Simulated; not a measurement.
# B₂HF (triplet): one geometry, many settings at a displaced geometry (v2)

Aim: run B₂HF (triplet) at one geometry under a spread of methods and options, and see what each costs and gives.

Program: an electronic-structure code, Gaussian basis. Level of theory: the settings change from run to run. These are calculated values, not measurements.

28 further runs of the same task are left out: 12 that didn't finish, 16 set aside as unsound or not needed.

## (1) What is computed

The geometry is a PBE0/def2-TZVP stationary point (not a proven minimum) with its atoms shifted at random (size 0.100 Å).

4 atoms, charge 0, spin multiplicity 3.

Atoms are counted from 1 here; the program's logs count them from 0.

Bond lengths: B1–B2 1.635 Å, B2–F3 1.353 Å, B2–H4 1.129 Å. Angles: B1–B2–F3 123.3°, B1–B2–H4 112.8°, F3–B2–H4 121.0°.

## (2) CCSD(T)/cc-pVDZ

Input file in.yaml:

```yaml
crystal:
  periodic: [false, false, false]
  atoms:
    - {symbol: B, position_ang: [0.083220, -0.275274, 1.610402]}
    - {symbol: B, position_ang: [-0.081654, 0.463634, 0.161285]}
    - {symbol: F, position_ang: [-0.005034, -0.191023, -1.019776]}
    - {symbol: H, position_ang: [0.078075, 1.580230, 0.218668]}
basis:
  gaussian: {orbitals: cc-pVDZ}
magnetization: {spin_polarized: false, initial_magnetization: 2}
hamiltonian: {xc: {name: r2SCAN}, pseudopotentials: {relativity: scalar}}
correlation: {method: ccsd_t, electrons: outside_noble_gas}
output: {forces: true}
```

Started as:

```bash
> dft run in.yaml --threads 1 --pin off --events-out ev --progress --plain --max-ram 2393MiB
```

Standard output (excerpt; [...] marks lines left out):

```text
Functional definition: r2SCAN
  name "r2SCAN"
  cite "Furness, Kaplan, Ning, Perdew & Sun, J. Phys. Chem. Lett. 11, 8208 (2020) doi:10.1021/acs.jpclett.0c02405"
  cite "Furness, Kaplan, Ning, Perdew & Sun, J. Phys. Chem. Lett. 11, 9248 (2020) doi:10.1021/acs.jpclett.0c03077"
  parent r2scan
[...]
435 factors; integrals over basis functions are off by at most 9.1e-4 eV
[...]
mean field -4082.72386136 eV, -150.0373345352 hartree, gradient 7.3e-6 eV, S^2 2.000000; 1 other end points of the search recorded, 0 dependent functions left out
[...]
3 core orbitals not correlated: weight in the atoms' cores, before any rotation towards them, 1.000 or more for the frozen orbitals, at most 0.000 for the correlated occupied ones
reference -4064.72978458 eV, -149.3760644105 hartree; 8, 6 occupied and 36, 38 virtual orbitals, 435 factors
second order -8.71682631 eV of doubles, -0.38223455 eV of singles
cycle   1  -8.99052172 eV  change    9.9e-2 eV  update   9.7e-2
[...]
cycle  20  -9.37914743 eV  change   -5.9e-8 eV  update   7.1e-7
perturbative correction -0.25386805 eV, -0.0093294789 hartree
[...]
Total energy: -4074.36280006 eV, -149.7300712000 hartree
Relativity: scalar
Atom 0 at     0.083220    -0.275274     1.610402 Å, force    -0.286382    -0.419516     0.775016 eV/Å
Atom 1 at    -0.081654     0.463634     0.161285 Å, force     0.903978    -2.145084    -0.670626 eV/Å
Atom 2 at    -0.005034    -0.191023    -1.019776 Å, force    -0.460368     0.036582    -0.103406 eV/Å
Atom 3 at     0.078075     1.580230     0.218668 Å, force    -0.157227     2.528018    -0.000984 eV/Å
Dipole moment:    -0.030558     0.053299     0.179521 e Å
```

Wall time 34 s (1 thread of Intel Xeon at 2.50GHz, shared host).

From the report: correlation -9.6330 eV; T1 0.018; largest double amplitude 0.05. The orbitals are Kohn-Sham ones, so correlation energy and T1 don't compare with those on Hartree-Fock orbitals.

## (3) CCSD(T) on ROHF/cc-pVDZ

Changes to in.yaml since step 2:

```diff
@@ -8,6 +8,6 @@
 basis:
-  gaussian: {orbitals: cc-pVDZ}
+  gaussian: {orbitals: cc-pVDZ, point_charges: [{charge: -1.00, position_ang: [3.175, 0.221, 0.140]}]}
 magnetization: {spin_polarized: false, initial_magnetization: 2}
-hamiltonian: {xc: {name: r2SCAN}, pseudopotentials: {relativity: scalar}}
 correlation: {method: ccsd_t, electrons: outside_noble_gas}
+scf: {lower_state_search: off}
 output: {forces: true}
```

Launched as before.

Standard output (excerpt; [...] marks lines left out):

```text
Functional definition: HF
  name "HF"
  cite "Fock, Z. Phys. 61, 126 (1930) doi:10.1007/BF01340294"
  parent pbe
[...]
435 factors; integrals over basis functions are off by at most 9.1e-4 eV
[...]
mean field -4062.86884417 eV, -149.3076761118 hartree, gradient 3.3e-6 eV, S^2 2.000000; 0 other end points of the search recorded, 0 dependent functions left out
3 core orbitals not correlated: weight in the atoms' cores, before any rotation towards them, 1.000 or more for the frozen orbitals, at most 0.000 for the correlated occupied ones
reference -4062.86884417 eV, -149.3076761118 hartree; 8, 6 occupied and 36, 38 virtual orbitals, 435 factors
second order -8.13868714 eV of doubles, -0.03225127 eV of singles
cycle   1  -8.50468620 eV  change   -3.3e-1 eV  update   8.5e-2
[...]
cycle  23  -8.90507569 eV  change    1.6e-7 eV  update   2.6e-7
perturbative correction -0.20986393 eV, -0.0077123570 hartree
[...]
Total energy: -4071.98378379 eV, -149.6426439645 hartree
Atom 0 at     0.083220    -0.275274     1.610402 Å, force    -0.363460    -0.390297     0.742229 eV/Å
Atom 1 at    -0.081654     0.463634     0.161285 Å, force     1.532585    -2.209938    -0.681890 eV/Å
Atom 2 at    -0.005034    -0.191023    -1.019776 Å, force    -0.681835     0.007344    -0.141295 eV/Å
Atom 3 at     0.078075     1.580230     0.218668 Å, force    -0.280832     2.560254     0.034977 eV/Å
Dipole moment:     0.172328     0.069996     0.126676 e Å
Checks for a lower state left out: starts, cluster_reference, orbital_swaps, neighbouring_geometries, increment
```

It took 25 s on 1 thread of Intel Xeon at 2.50GHz, shared host.

From the report: correlation -9.1149 eV; T1 0.029; largest double amplitude 0.06.

## (4) HF/6-31G

Input file in.yaml:

```yaml
crystal:
  periodic: [false, false, false]
  atoms:
    - {symbol: B, position_ang: [0.083220, -0.275274, 1.610402]}
    - {symbol: B, position_ang: [-0.081654, 0.463634, 0.161285]}
    - {symbol: F, position_ang: [-0.005034, -0.191023, -1.019776]}
    - {symbol: H, position_ang: [0.078075, 1.580230, 0.218668]}
basis:
  gaussian: {orbitals: 6-31G}
magnetization: {spin_polarized: true, initial_magnetization: 2}
hamiltonian: {xc: hf}
scf: {lower_state_search: light}
output: {orbitals: {seedname: orbitals}}
```

Same command.

Standard output:

```text
Functional definition: HF
  name "HF"
  cite "Fock, Z. Phys. 61, 126 (1930) doi:10.1007/BF01340294"
  parent pbe
  exchange = exact_x
  correlation = 0
359 factors; integrals over basis functions are off by at most 2.2e-4 eV
mean field evaluation 1: about -4058.9466 eV, gradient 1.6e1 eV
mean field evaluation 2: about -4059.0325 eV, gradient 1.6e1 eV
mean field evaluation 4: about -4061.0161 eV, gradient 3.2e0 eV
mean field evaluation 8: about -4061.4550 eV, gradient 3.9e-1 eV
mean field evaluation 16: about -4060.1364 eV, gradient 5.1e0 eV
mean field evaluation 32: about -4060.9745 eV, gradient 1.9e0 eV
mean field evaluation 64: about -4061.1539 eV, gradient 1.8e0 eV
mean field -4061.45988558 eV, -149.2558978388 hartree, gradient 3.6e-5 eV, S^2 2.001247; 2 other end points of the search recorded, 0 dependent functions left out
reference -4061.45988558 eV, -149.2558978388 hartree; 11, 9 occupied and 18, 20 virtual orbitals, 359 factors
Total energy: -4061.45988558 eV, -149.2558978388 hartree
```

It took 1.7 s on 1 thread of Intel Xeon at 2.50GHz, shared host.

From the report: ⟨S²⟩ of the determinant 2.001 (pure triplet: 2.00).

## (5) BCCD/cc-pVDZ

Changes to in.yaml since step 4:

```diff
@@ -8,6 +8,5 @@
 basis:
-  gaussian: {orbitals: 6-31G}
+  gaussian: {orbitals: cc-pVDZ}
 magnetization: {spin_polarized: true, initial_magnetization: 2}
-hamiltonian: {xc: hf}
-scf: {lower_state_search: light}
-output: {orbitals: {seedname: orbitals}}
+hamiltonian: {xc: {name: r2SCAN}}
+correlation: {method: bccd, electrons: outside_noble_gas}
```

The command is unchanged.

Standard output (excerpt; [...] marks lines left out):

```text
Functional definition: r2SCAN
  name "r2SCAN"
  cite "Furness, Kaplan, Ning, Perdew & Sun, J. Phys. Chem. Lett. 11, 8208 (2020) doi:10.1021/acs.jpclett.0c02405"
  cite "Furness, Kaplan, Ning, Perdew & Sun, J. Phys. Chem. Lett. 11, 9248 (2020) doi:10.1021/acs.jpclett.0c03077"
  parent r2scan
[...]
435 factors; integrals over basis functions are off by at most 9.1e-4 eV
[...]
mean field -4080.21601200 eV, -149.9451727712 hartree, gradient 5.5e-6 eV, S^2 2.004160; 3 other end points of the search recorded, 0 dependent functions left out
3 core orbitals not correlated: weight in the atoms' cores, before any rotation towards them, 1.000 or more for the frozen orbitals, at most 0.000 for the correlated occupied ones
reference -4062.22722484 eV, -149.2840970364 hartree; 8, 6 occupied and 36, 38 virtual orbitals, 435 factors
second order -8.70246179 eV of doubles, -0.34375041 eV of singles
cycle   1  -8.96114295 eV  change    7.6e-2 eV  update   9.9e-2
[...]
cycle  14  -9.34224828 eV  change   -1.3e-6 eV  update   1.1e-5
Total energy: -4071.56947312 eV, -149.6274183283 hartree
```

Wall time 12 s (1 thread of Intel Xeon at 2.50GHz, shared host).

From the report: ⟨S²⟩ of the determinant 2.004 (pure triplet: 2.00); correlation -9.3422 eV; largest double amplitude 0.05.

## (6) BCCD on ROHF/cc-pVDZ

Changes to in.yaml since step 5:

```diff
@@ -9,4 +9,4 @@
   gaussian: {orbitals: cc-pVDZ}
-magnetization: {spin_polarized: true, initial_magnetization: 2}
-hamiltonian: {xc: {name: r2SCAN}}
+magnetization: {spin_polarized: false, initial_magnetization: 2}
 correlation: {method: bccd, electrons: outside_noble_gas}
+output: {forces: true}
```

The command is unchanged.

Standard output (excerpt; [...] marks lines left out):

```text
Functional definition: HF
  name "HF"
  cite "Fock, Z. Phys. 61, 126 (1930) doi:10.1007/BF01340294"
  parent pbe
[...]
435 factors; integrals over basis functions are off by at most 9.1e-4 eV
[...]
mean field -4062.72366255 eV, -149.3023407856 hartree, gradient 2.0e-6 eV, S^2 2.000000; 5 other end points of the search recorded, 0 dependent functions left out
[...]
determinant -4062.72366255 eV, -149.3023407856 hartree, with singles and doubles -4071.62277379 eV, -149.6293770919 hartree
determinant -4061.85069339 eV, -149.2702597610 hartree, with singles and doubles -4070.62195563 eV, -149.5925977029 hartree
3 core orbitals not correlated: weight in the atoms' cores, before any rotation towards them, 1.000 or more for the frozen orbitals, at most 0.000 for the correlated occupied ones
reference -4062.72366255 eV, -149.3023407856 hartree; 8, 6 occupied and 36, 38 virtual orbitals, 435 factors
second order -8.14702998 eV of doubles, -0.03079020 eV of singles
cycle   1  -8.88208646 eV  change    1.7e-2 eV  update   1.3e-2
[...]
cycle  19  -8.88038346 eV  change   -6.0e-8 eV  update   3.6e-7
[...]
Total energy: -4071.60404600 eV, -149.6286888582 hartree
Atom 0 at     0.083220    -0.275274     1.610402 Å, force    -0.302366    -0.409619     0.721609 eV/Å
Atom 1 at    -0.081654     0.463634     0.161285 Å, force     0.955743    -2.186537    -0.701307 eV/Å
Atom 2 at    -0.005034    -0.191023    -1.019776 Å, force    -0.477004     0.100949     0.007768 eV/Å
Atom 3 at     0.078075     1.580230     0.218668 Å, force    -0.176374     2.495206    -0.028070 eV/Å
Dipole moment:    -0.033050     0.057294     0.201814 e Å
```

Wall time 28 s (1 thread of Intel Xeon at 2.50GHz, shared host).

From the report: correlation -8.8804 eV; largest double amplitude 0.05.

## (7) All runs side by side

Where basis and cores are those of an earlier UCCSDT(Q)/cc-pVDZ run (-4071.8877 eV), and the state is the same kind, the miss against it is given.

| level | correlated | functions | energy (eV) | from UCCSDT(Q) (meV) | time |
| --- | --- | --- | --- | --- | --- |
| CCSD(T)/cc-pVDZ (on r2SCAN orbitals, relativity set) | outside noble gas | 47 | -4074.3628 |  | 34 s |
| CCSD(T) on ROHF/cc-pVDZ (beside a point charge) | outside noble gas | 47 | -4071.9838 |  | 25 s |
| HF/6-31G |  | 29 | -4061.4599 |  | 1.7 s |
| BCCD/cc-pVDZ (on r2SCAN orbitals) | outside noble gas | 47 | -4071.5695 | 318.2 | 12 s |
| BCCD on ROHF/cc-pVDZ | outside noble gas | 47 | -4071.6040 | 283.6 | 28 s |

## (8) Outcome

| quantity | value |
| --- | --- |
| runs | 5 |
| quickest | HF/6-31G, 1.7 s |
| slowest | CCSD(T)/cc-pVDZ (on r2SCAN orbitals, relativity set), 34 s |

**Reading.** Total energies in different bases, with other cores or another treatment of relativity can't be set against each other. CCSD(T)/cc-pVDZ (on r2SCAN orbitals, relativity set) took 21 times as long as HF/6-31G; the jobs differ in more than the method. Among the correlated runs with a miss given, it spans +284 to +318 meV. Cores frozen from Kohn-Sham orbitals shift the total energy.
